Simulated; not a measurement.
# BSiHO+ (quartet): correlated methods under varied settings, part 2 of 2

Gaussian basis; the settings change from run to run. The steps go on from the part before.

### Step 8. BCCD on UHF/6-31G*

Contents of in.yaml:

```yaml
crystal:
  periodic: [false, false, false]
  atoms:
    - {symbol: B, position_ang: [0.000000, -0.531705, 1.776279]}
    - {symbol: Si, position_ang: [0.000000, 0.368430, 0.036582]}
    - {symbol: O, position_ang: [0.000000, -0.403858, -1.277481]}
    - {symbol: H, position_ang: [0.000000, 1.847527, 0.206498]}
basis:
  gaussian: {orbitals: "6-31G*"}
total_charge: 1
magnetization: {spin_polarized: true, initial_magnetization: 3}
correlation: {method: bccd, electrons: outside_noble_gas, diis_vectors: 12}
accuracy: high
```

The run is started by

```
$ dft run in.yaml --threads 1 --pin off --events-out ev --progress --plain --max-ram 2393MiB
```

The program printed:

```text
Functional definition: HF
  name "HF"
  cite "Fock, Z. Phys. 61, 126 (1930) doi:10.1007/BF01340294"
  parent pbe
  exchange = exact_x
  correlation = 0
1005 factors; integrals over basis functions are off by at most 3.8e-9 eV
mean field evaluation 1: about -10555.1663 eV, gradient 5.3e1 eV
mean field evaluation 2: about -10555.2235 eV, gradient 5.3e1 eV
mean field evaluation 4: about -10569.7530 eV, gradient 1.1e1 eV
mean field evaluation 8: about -10573.8221 eV, gradient 1.1e0 eV
mean field evaluation 16: about -10573.9216 eV, gradient 1.1e-2 eV
mean field evaluation 32: about -10573.8974 eV, gradient 4.7e-1 eV
mean field evaluation 64: about -10573.4664 eV, gradient 7.3e-1 eV
mean field evaluation 96: about -10573.4258 eV, gradient 1.5e-1 eV
mean field evaluation 128: about -10562.4736 eV, gradient 1.5e1 eV
mean field evaluation 160: about -10572.8801 eV, gradient 3.9e0 eV
mean field evaluation 192: about -10573.4269 eV, gradient 1.0e-3 eV
mean field evaluation 224: about -10572.6501 eV, gradient 3.4e-4 eV
mean field evaluation 256: about -10571.0517 eV, gradient 1.4e-1 eV
mean field evaluation 288: about -10562.4736 eV, gradient 1.5e1 eV
mean field evaluation 320: about -10572.6501 eV, gradient 1.2e-2 eV
mean field evaluation 352: about -10568.9175 eV, gradient 2.1e-3 eV
mean field evaluation 384: about -10573.9211 eV, gradient 9.1e-2 eV
mean field evaluation 416: about -10567.3541 eV, gradient 6.9e0 eV
mean field evaluation 448: about -10566.3129 eV, gradient 6.6e0 eV
mean field evaluation 480: about -10567.6579 eV, gradient 5.0e-2 eV
mean field evaluation 512: about -10567.4748 eV, gradient 8.7e0 eV
mean field evaluation 544: about -10566.4644 eV, gradient 6.7e-1 eV
mean field evaluation 576: about -10573.3282 eV, gradient 5.7e-1 eV
mean field evaluation 608: about -10565.3226 eV, gradient 9.3e0 eV
mean field evaluation 640: about -10572.6501 eV, gradient 5.1e-3 eV
mean field evaluation 672: about -10566.2879 eV, gradient 1.5e1 eV
mean field evaluation 704: about -10566.0374 eV, gradient 1.6e1 eV
mean field evaluation 736: about -10573.9216 eV, gradient 9.6e-4 eV
mean field evaluation 768: about -10573.0864 eV, gradient 4.9e0 eV
mean field evaluation 800: about -10569.1660 eV, gradient 7.7e0 eV
mean field evaluation 832: about -10572.0148 eV, gradient 9.9e-1 eV
mean field evaluation 864: about -10568.9175 eV, gradient 6.6e-3 eV
mean field -10573.92156207 eV, -388.5844501446 hartree, gradient 1.8e-8 eV, S^2 3.760952; 16 other end points of the search recorded, 0 dependent functions left out
determinant -10573.92156207 eV, -388.5844501446 hartree, with singles and doubles -10581.04390273 eV, -388.8461913360 hartree
determinant -10573.42686266 eV, -388.5662702766 hartree, with singles and doubles -10580.43676475 eV, -388.8238794268 hartree
determinant -10573.35741234 eV, -388.5637180243 hartree, with singles and doubles -10580.39288076 eV, -388.8222667200 hartree
determinant -10572.65013028 eV, -388.5377258883 hartree, with singles and doubles -10579.48528640 eV, -388.7889132424 hartree
determinant -10571.92785207 eV, -388.5111826536 hartree, with singles and doubles -10579.13473427 eV, -388.7760306894 hartree
determinant -10571.58048217 eV, -388.4984170453 hartree, with singles and doubles -10578.77781918 eV, -388.7629143019 hartree
determinant -10571.05190031 eV, -388.4789920201 hartree, with singles and doubles -10578.17542637 eV, -388.7407767742 hartree
7 core orbitals not correlated: weight in the atoms' cores, before any rotation towards them, 1.000 or more for the frozen orbitals, at most 0.000 for the correlated occupied ones
reference -10573.92156207 eV, -388.5844501446 hartree; 8, 5 occupied and 36, 39 virtual orbitals, 1005 factors
second order -6.13172293 eV of doubles, -0.00000000 eV of singles
cycle   1  -7.09955812 eV  change    2.3e-2 eV  update   1.1e-2
cycle   2  -7.10167022 eV  change   -2.1e-3 eV  update   3.5e-3
cycle   3  -7.09888389 eV  change    2.8e-3 eV  update   3.0e-3
cycle   4  -7.09781443 eV  change    1.1e-3 eV  update   2.0e-3
cycle   5  -7.09870432 eV  change   -8.9e-4 eV  update   1.1e-3
cycle   6  -7.09866929 eV  change    3.5e-5 eV  update   6.2e-4
cycle   7  -7.09875026 eV  change   -8.1e-5 eV  update   4.1e-4
cycle   8  -7.09863283 eV  change    1.2e-4 eV  update   2.9e-4
cycle   9  -7.09857844 eV  change    5.4e-5 eV  update   2.0e-4
cycle  10  -7.09858119 eV  change   -2.8e-6 eV  update   1.3e-4
cycle  11  -7.09860192 eV  change   -2.1e-5 eV  update   7.9e-5
cycle  12  -7.09865055 eV  change   -4.9e-5 eV  update   4.2e-5
cycle  13  -7.09865804 eV  change   -7.5e-6 eV  update   1.8e-5
cycle  14  -7.09866123 eV  change   -3.2e-6 eV  update   7.9e-6
cycle  15  -7.09866217 eV  change   -9.4e-7 eV  update   4.3e-6
cycle  16  -7.09866266 eV  change   -4.9e-7 eV  update   2.8e-6
cycle  17  -7.09866316 eV  change   -5.0e-7 eV  update   1.8e-6
cycle  18  -7.09866294 eV  change    2.2e-7 eV  update   9.0e-7
cycle  19  -7.09866281 eV  change    1.3e-7 eV  update   3.9e-7
cycle  20  -7.09866269 eV  change    1.1e-7 eV  update   1.9e-7
cycle  21  -7.09866264 eV  change    5.3e-8 eV  update   9.1e-8
cycle  22  -7.09866262 eV  change    1.5e-8 eV  update   4.6e-8
cycle  23  -7.09866263 eV  change   -6.1e-9 eV  update   2.8e-8
cycle  24  -7.09866258 eV  change    4.9e-8 eV  update   8.3e-8
cycle  25  -7.09866259 eV  change   -5.0e-9 eV  update   3.5e-8
cycle  26  -7.09866260 eV  change   -1.1e-8 eV  update   1.5e-8
cycle  27  -7.09866260 eV  change   -1.1e-9 eV  update   7.6e-9
cycle  28  -7.09866260 eV  change  -6.0e-10 eV  update   3.2e-9
cycle  29  -7.09866260 eV  change   5.7e-10 eV  update   1.8e-9
cycle  30  -7.09866260 eV  change   4.2e-10 eV  update   1.0e-9
Total energy: -10581.02022467 eV, -388.8453211834 hartree
```

Run time: 15 s. Hardware: 1 thread of Arm Neoverse V1, shared host.

From the report: ⟨S²⟩ of the determinant 3.761 (pure quartet: 3.75); correlation -7.0987 eV; largest double amplitude 0.04.

### Step 9. CCSD on ROHF/cc-pVDZ

Edit in.yaml of step 8 so:

```diff
@@ -8,6 +8,6 @@
 basis:
-  gaussian: {orbitals: "6-31G*"}
+  gaussian: {orbitals: cc-pVDZ}
 total_charge: 1
-magnetization: {spin_polarized: true, initial_magnetization: 3}
-correlation: {method: bccd, electrons: outside_noble_gas, diis_vectors: 12}
+magnetization: {spin_polarized: false, initial_magnetization: 3}
+correlation: {method: ccsd, electrons: outside_noble_gas}
 accuracy: high
```

Same command.

The program printed:

```text
Functional definition: HF
  name "HF"
  cite "Fock, Z. Phys. 61, 126 (1930) doi:10.1007/BF01340294"
  parent pbe
  exchange = exact_x
  correlation = 0
1082 factors; integrals over basis functions are off by at most 3.3e-9 eV
mean field evaluation 1: about -10555.4429 eV, gradient 7.1e1 eV
mean field evaluation 2: about -10555.5176 eV, gradient 7.0e1 eV
mean field evaluation 4: about -10566.0727 eV, gradient 3.4e1 eV
mean field evaluation 8: about -10574.1078 eV, gradient 1.7e0 eV
mean field evaluation 16: about -10574.1791 eV, gradient 1.0e-1 eV
mean field evaluation 32: about -10574.0720 eV, gradient 7.5e-1 eV
mean field evaluation 64: about -10573.6750 eV, gradient 1.5e-8 eV
mean field evaluation 96: about -10574.0902 eV, gradient 3.0e0 eV
mean field evaluation 128: about -10574.1775 eV, gradient 2.7e-1 eV
mean field evaluation 160: about -10565.2572 eV, gradient 4.2e1 eV
mean field evaluation 192: about -10567.8364 eV, gradient 7.6e0 eV
mean field evaluation 224: about -10574.1793 eV, gradient 2.5e-8 eV
mean field evaluation 256: about -10573.6750 eV, gradient 3.0e-3 eV
mean field evaluation 288: about -10571.5263 eV, gradient 1.7e-1 eV
mean field evaluation 320: about -10572.8766 eV, gradient 2.1e-1 eV
mean field evaluation 352: about -10567.6586 eV, gradient 1.9e0 eV
mean field evaluation 384: about -10571.0070 eV, gradient 1.1e-3 eV
mean field evaluation 416: about -10573.6542 eV, gradient 7.4e-1 eV
mean field evaluation 448: about -10571.2120 eV, gradient 3.8e0 eV
mean field evaluation 480: about -10568.4834 eV, gradient 1.0e-2 eV
mean field evaluation 512: about -10573.5582 eV, gradient 6.2e-1 eV
mean field evaluation 544: about -10565.3353 eV, gradient 1.1e1 eV
mean field evaluation 576: about -10566.6920 eV, gradient 4.7e-2 eV
mean field evaluation 608: about -10567.2719 eV, gradient 4.6e0 eV
mean field evaluation 640: about -10566.6681 eV, gradient 1.9e-1 eV
mean field evaluation 672: about -10566.3455 eV, gradient 3.0e0 eV
mean field evaluation 704: about -10564.9600 eV, gradient 4.2e-1 eV
mean field evaluation 736: about -10562.6789 eV, gradient 1.7e1 eV
mean field evaluation 768: about -10565.0655 eV, gradient 1.7e0 eV
mean field evaluation 800: about -10569.2743 eV, gradient 1.2e0 eV
mean field evaluation 832: about -10565.1915 eV, gradient 2.1e1 eV
mean field evaluation 864: about -10570.3645 eV, gradient 9.6e0 eV
mean field evaluation 896: about -10574.1792 eV, gradient 5.4e-2 eV
mean field evaluation 928: about -10573.5902 eV, gradient 2.7e-2 eV
mean field evaluation 960: about -10571.5048 eV, gradient 2.7e0 eV
mean field evaluation 992: about -10566.3672 eV, gradient 2.6e1 eV
mean field evaluation 1024: about -10572.1785 eV, gradient 9.3e-4 eV
mean field evaluation 1056: about -10573.6750 eV, gradient 1.1e-3 eV
mean field evaluation 1088: about -10569.3775 eV, gradient 1.6e0 eV
mean field evaluation 1120: about -10572.8769 eV, gradient 6.7e-3 eV
mean field evaluation 1152: about -10569.1151 eV, gradient 1.2e0 eV
mean field evaluation 1184: about -10571.0070 eV, gradient 3.2e-2 eV
mean field -10574.17926418 eV, -388.5939205226 hartree, gradient 2.5e-8 eV, S^2 3.750000; 18 other end points of the search recorded, 0 dependent functions left out
mean field evaluation 1216: about -10574.3275 eV, gradient 3.4e-1 eV
mean field evaluation 1248: about -10573.8591 eV, gradient 8.0e-1 eV
mean field evaluation 1280: about -10573.0703 eV, gradient 6.8e-1 eV
mean field evaluation 1312: about -10563.3006 eV, gradient 2.4e1 eV
mean field evaluation 1344: about -10573.6730 eV, gradient 4.0e0 eV
determinant -10574.17926418 eV, -388.5939205226 hartree, with singles and doubles -10581.88058533 eV, -388.8769388547 hartree
determinant -10573.67500573 eV, -388.5753893664 hartree, with singles and doubles -10581.24216937 eV, -388.8534775007 hartree
determinant -10573.59021875 eV, -388.5722735023 hartree, with singles and doubles -10581.21190938 eV, -388.8523654667 hartree
determinant -10572.87692343 eV, -388.5460603826 hartree, with singles and doubles -10580.27344109 eV, -388.8178773930 hartree
determinant -10572.17850050 eV, -388.5203938134 hartree, with singles and doubles -10579.96284358 eV, -388.8064631452 hartree
determinant -10571.52492561 eV, -388.4963753792 hartree, with singles and doubles -10579.20456122 eV, -388.7785967823 hartree
determinant -10571.46525270 eV, -388.4941824401 hartree, with singles and doubles -10579.64656391 eV, -388.7948400816 hartree
determinant -10571.00697721 eV, -388.4773411268 hartree, with singles and doubles -10579.02917566 eV, -388.7721514818 hartree
7 core orbitals not correlated: weight in the atoms' cores, before any rotation towards them, 1.000 or more for the frozen orbitals, at most 0.000 for the correlated occupied ones
reference -10574.17926418 eV, -388.5939205226 hartree; 8, 5 occupied and 36, 39 virtual orbitals, 1082 factors
second order -6.53974951 eV of doubles, -0.10518349 eV of singles
cycle   1  -7.70227510 eV  change   -9.5e-4 eV  update   3.2e-3
cycle   2  -7.70383594 eV  change   -1.6e-3 eV  update   2.4e-3
cycle   3  -7.70514390 eV  change   -1.3e-3 eV  update   1.8e-3
cycle   4  -7.70573695 eV  change   -5.9e-4 eV  update   7.7e-4
cycle   5  -7.70682388 eV  change   -1.1e-3 eV  update   4.4e-4
cycle   6  -7.70749855 eV  change   -6.7e-4 eV  update   3.1e-4
cycle   7  -7.70743620 eV  change    6.2e-5 eV  update   2.4e-4
cycle   8  -7.70710077 eV  change    3.4e-4 eV  update   1.5e-4
cycle   9  -7.70713948 eV  change   -3.9e-5 eV  update   7.1e-5
cycle  10  -7.70714596 eV  change   -6.5e-6 eV  update   3.5e-5
cycle  11  -7.70718195 eV  change   -3.6e-5 eV  update   1.8e-5
cycle  12  -7.70717707 eV  change    4.9e-6 eV  update   1.2e-5
cycle  13  -7.70717454 eV  change    2.5e-6 eV  update   6.1e-6
cycle  14  -7.70717742 eV  change   -2.9e-6 eV  update   3.8e-6
cycle  15  -7.70717968 eV  change   -2.3e-6 eV  update   2.2e-6
cycle  16  -7.70718042 eV  change   -7.4e-7 eV  update   1.1e-6
cycle  17  -7.70717960 eV  change    8.2e-7 eV  update   6.4e-7
cycle  18  -7.70717882 eV  change    7.8e-7 eV  update   3.2e-7
cycle  19  -7.70717840 eV  change    4.2e-7 eV  update   1.9e-7
cycle  20  -7.70717839 eV  change    1.6e-8 eV  update   1.2e-7
cycle  21  -7.70717842 eV  change   -3.7e-8 eV  update   8.7e-8
cycle  22  -7.70717845 eV  change   -2.8e-8 eV  update   6.9e-8
cycle  23  -7.70717846 eV  change   -5.5e-9 eV  update   5.5e-8
cycle  24  -7.70717849 eV  change   -3.4e-8 eV  update   4.4e-8
cycle  25  -7.70717852 eV  change   -3.0e-8 eV  update   3.5e-8
cycle  26  -7.70717806 eV  change    4.6e-7 eV  update   8.4e-8
cycle  27  -7.70717802 eV  change    3.4e-8 eV  update   3.4e-8
cycle  28  -7.70717800 eV  change    2.1e-8 eV  update   1.9e-8
cycle  29  -7.70717800 eV  change   -1.5e-9 eV  update   1.2e-8
cycle  30  -7.70717800 eV  change   8.6e-10 eV  update   6.7e-9
cycle  31  -7.70717800 eV  change    1.1e-9 eV  update   3.3e-9
cycle  32  -7.70717800 eV  change    1.1e-9 eV  update   1.6e-9
cycle  33  -7.70717800 eV  change   5.4e-10 eV  update  8.4e-10
Total energy: -10581.88644218 eV, -388.8771540900 hartree
```

Run time: 20 s. Hardware: 1 thread of Arm Neoverse V1, shared host.

From the report: correlation -7.7072 eV; T1 0.036; largest double amplitude 0.04.

### Step 10. All runs side by side

Where basis and cores are those of an earlier UCCSDT(Q)/cc-pVDZ run (-10582.1759 eV), and the state is the same kind, the miss against it is given.

| level | correlated | functions | energy (eV) | from UCCSDT(Q) (meV) | time |
| --- | --- | --- | --- | --- | --- |
| MP2 on UHF/cc-pVDZ | all | 51 | -10581.1176 |  | 2.8 s |
| NEVPT4(SD)(3,4)/STO-3G (mean of several states) | valence | 20 | -10450.3348 |  | 0.87 s |
| BCCD(T) on ROHF/STO-3G | outside noble gas | 20 | -10452.1070 |  | 1.3 s |
| HF/def2-SVP |  | 51 | -10569.3098 |  | 1.4 s |
| HF/cc-pVDZ |  | 51 | -10574.3373 | 7838.5 | 2 s |
| CCSDT(Q)/6-31G (on B3LYP orbitals) | valence | 33 | -10575.9866 |  | 14 s |
| BCCD on UHF/6-31G* | outside noble gas | 51 | -10581.0202 |  | 15 s |
| CCSD on ROHF/cc-pVDZ | outside noble gas | 51 | -10581.8864 | 289.4 | 20 s |

### Step 11. What came out

This closing draws on all 2 parts.

| quantity | value |
| --- | --- |
| runs | 8 |
| quickest | NEVPT4(SD)(3,4)/STO-3G (mean of several states), 0.87 s |
| slowest | CCSD on ROHF/cc-pVDZ, 20 s |

Total energies in different bases, with other cores or another treatment of relativity can't be set against each other. CCSD on ROHF/cc-pVDZ took 23 times as long as NEVPT4(SD)(3,4)/STO-3G (mean of several states); the jobs differ in more than the method. Hartree-Fock, CASSCF and CASCI lack dynamic correlation by design.
